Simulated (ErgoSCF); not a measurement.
# C5H6 (SMILES C#CC(=C)C): UPBE0/pcseg-0

What is the vertical ionisation energy of C5H6 at UPBE0/pcseg-0? 

Program for the calculation: ErgoSCF 3.8.

7 further runs of the same task are left out: 4 that didn't finish, 3 set aside as unsound or not needed.

**What was measured.**

NIST CCCBDB quotes, for the gas: dipole moment 0.51 D.

How close the calculation comes is told below.

### 1 Starting point

C5H6: 11 atoms, total charge 0, spin state singlet. As SMILES, `C#CC(=C)C`. Geometry: relaxed at PBE0-D4/def2-TZVP.

Bond lengths: C1–C2 1.203 Å, C2–C3 1.426 Å, C3–C4 1.335 Å, C3–C5 1.500 Å, C1–H6 1.064 Å, C4–H7 1.084 Å, C4–H8 1.082 Å, C5–H9 1.093 Å, C5–H10 1.093 Å, C5–H11 1.090 Å. Some angles: C1–C2–C3 177.6°, C2–C3–C4 120.8°, C2–C3–C5 116.1°, C4–C3–C5 123.1°, C2–C1–H6 179.2°, C3–C4–H7 120.7°, C3–C4–H8 121.4°, C3–C5–H9 110.6°, C3–C5–H10 110.6°, C3–C5–H11 110.8°.

### 2 A single-point energy at UPBE0/pcseg-0

Contents of run.inp:

```
set_nthreads("env")
molecule_inline
C     -2.54187061     3.33650045     1.93432366
C     -1.48664754     1.57981104     0.95034327
C     -0.13795001    -0.44956585    -0.19936611
C     -1.35757925    -2.47459636    -1.07884464
C      2.67679706    -0.15155604    -0.34563091
H     -3.50147354     4.87681621     2.80076309
H     -0.33051310    -4.01623493    -1.95246503
H     -3.39262531    -2.63390027    -0.94599690
H      3.48200936     0.07596699     1.54296138
H      3.17228325     1.54012679    -1.42182994
H      3.54153573    -1.79108242    -1.24551849
EOF
tmpdir = "."
XC.type = "LMG"
basis = "pcseg-0"
charge = 0
scf.output_mulliken_pop = 1
scf.max_number_of_iterations = 80
scf.starting_guess_disturbance = 0.1
scf.force_unrestricted = 1
run "PBE0"
```

The basis set pcseg-0 is read from a file made from the Basis Set Exchange's data (not shown).

The run is started by

```console
ergo run.inp
```

The program printed:

```text
[...]
INDF Weighted mixed functional:
[...]
INSC Energy   1 =       -115.62086836618
[...]
INDE PURIFICATION CONVERGED after 35 iterations
[...]
INDE PURIFICATION CONVERGED after 32 iterations
[...]
INDE PURIFICATION CONVERGED after 26 iterations
[...]
INDE E(LUMO) - E(HOMO) <=          0.29096811658 =          7.91764584345 eV
[...]
INSC Energy  21 =       -193.32719796036  ( diff     -0.000000000006764 )
[...]
RESC CONVERGED after  21 iterations.
RESC FINAL ENERGY:       -193.32719796036
RESC FINAL <S2> =          0.00000000000
[...]
INSC SCF: dipole_moment_x [atomic units] =       0.16101749
INSC SCF: dipole_moment_y [atomic units] =      -0.04452004
INSC SCF: dipole_moment_z [atomic units] =      -0.03914428
[...]
```

It took 43 s on 1 thread of AMD EPYC, shared host; peak memory 0.27 GiB.

### 3 The doublet cation at the same level

Contents of ergo.in:

```
set_nthreads(1)
molecule_inline
C   -2.54187061   3.33650045   1.93432366
C   -1.48664754   1.57981104   0.95034327
C   -0.13795001  -0.44956585  -0.19936611
C   -1.35757925  -2.47459636  -1.07884464
C    2.67679706  -0.15155604  -0.34563091
H   -3.50147354   4.87681621   2.80076309
H   -0.33051310  -4.01623493  -1.95246503
H   -3.39262531  -2.63390027  -0.94599690
H    3.48200936   0.07596699   1.54296138
H    3.17228325   1.54012679  -1.42182994
H    3.54153573  -1.79108242  -1.24551849
EOF
spin_polarization = 1
charge = 1
basis = "pcseg-0"
scf.max_number_of_iterations = 80
scf.starting_guess_disturbance = 0.1
tmpdir = "."
scf.output_mulliken_pop = 1
XC.type = "LMG"
run "PBE0"
```

The basis set pcseg-0 is read from a file made from the Basis Set Exchange's data (not shown).

The run is started by

```console
ergo ergo.in
```

The program printed:

```text
[...]
INDF Weighted mixed functional:
[...]
INSC Energy   1 =       -113.43711739737
[...]
INDE PURIFICATION CONVERGED after 35 iterations
[...]
INDE PURIFICATION CONVERGED after 45 iterations
[...]
INDE PURIFICATION CONVERGED after 30 iterations
[...]
INDE E(LUMO) - E(HOMO) <=          0.13171069953 =          3.58403073481 eV
[...]
INSC Energy  20 =       -192.98895763969  ( diff     -0.000000000002615 )
[...]
RESC CONVERGED after  20 iterations.
RESC FINAL ENERGY:       -192.98895763969
RESC FINAL <S2> =          0.76547617496
[...]
INSC SCF: dipole_moment_x [atomic units] =      -0.81116488
INSC SCF: dipole_moment_y [atomic units] =       0.18974261
INSC SCF: dipole_moment_z [atomic units] =       0.18846726
[...]
```

Run time: 41 s. Hardware: 1 thread of AMD EPYC, shared host; peak memory 0.27 GiB.

### 4 What came out

Level: UPBE0/pcseg-0.

| quantity | value |
| --- | --- |
| singlet C5H6: total energy | -193.32720 Eh |
| singlet C5H6: dipole moment | 0.44 D |
| doublet cation: total energy | -192.98896 Eh |
| doublet cation: ⟨S²⟩ | 0.765 |
| vertical ionisation energy (to the doublet cation) | 9.204 eV |

In words: Removing an electron at fixed nuclei costs 9.20 eV (212 kcal/mol). Mulliken charges (singlet C5H6) run from -0.58 on C5 to +0.28 on H6; they depend strongly on the basis. Experiment gives 0.51 D for the dipole moment (NIST CCCBDB), so the computed value is 0.07 D (14 %) too low. Mulliken charges (doublet cation) run from -0.60 on C5 to +0.38 on H6; they depend strongly on the basis.
